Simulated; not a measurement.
InN:
Space group P6₃mc (No. 186); a = 3.581 Å, b = 3.581 Å, c = 5.788 Å, α = 90.00°, β = 90.00°, γ = 120.00°

```json
[
 {"atom": "In", "site": "2b", "symmetry": "3m.", "x": "0.6667", "y": "0.3333", "z": "0.0020"},
 {"atom": "N", "site": "2b", "symmetry": "3m.", "x": "0.3333", "y": "0.6667", "z": "0.1232"}
]
```

Relaxed with PBE.

**Question.** Decompose the optical modes at the zone centre into irreducible representations, and say which are infrared and Raman allowed.

**Answer.** Point group 6mm: Γ_opt = A1 + 2B1 + E1 + 2E2. Infrared: A1, E1. Raman: A1, E1, E2.

**Question.** Assign frequencies (DFPT, DFT-PBE with PAW potentials).

**Answer.** E2 84, B1 213, A1 418, E1 442, E2 455, B1 539 cm⁻¹.

Subscripts of B labels follow the axes of the standard setting.

Space group P6_3mc (wurtzite). The cell was relaxed with PBE under the symmetry of its start; of distortions, only those at the zone centre were tested. The measured gap is 0.77 eV (E0, Γ; static lattice; as given in arXiv:2302.06325), which this level misses. As this level gives no gap, phonon frequencies hold no LO–TO term and depend on the k-mesh and smearing (Fermi–Dirac, 0.1 eV here).

Potentials: the later of the program's two PAW sets.
